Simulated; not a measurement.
System: 1T (CdI2-type) HfS2. Method: r²SCAN+rVV10 (plane waves, PAW).

Settings: plane-wave cutoff 500 eV, 12×12×6 k mesh (along the axes of the cell as run), gaussian smearing 0.02 eV, scalar-relativistic PAW data made under PBE.

Cell (relaxed at this level):

```
CELL_PARAMETERS angstrom
      1.81511    -3.14385     0.00000
      1.81511     3.14385     0.00000
      0.00000     0.00000     5.87846
ATOMIC_POSITIONS crystal
  Hf 0.00000 0.00000 0.00000
  S  0.33333 0.66667 0.24463
  S  0.66667 0.33333 0.75537
```

Problem. Estimate the band gap that the calculation returns.

Solution. 
band gap: 1.33 eV (on the SCF k mesh)

Measured, for comparison: band gap 1.8 eV (temperature not stated, not corrected to a static lattice, fundamental, indirect, our sources range from 1.80 to 1.96; as tabulated in Rybak et al. (2022), arXiv:2210.12074).

Spin–orbit coupling is not included.

Computing time: roughly 60 core-seconds.
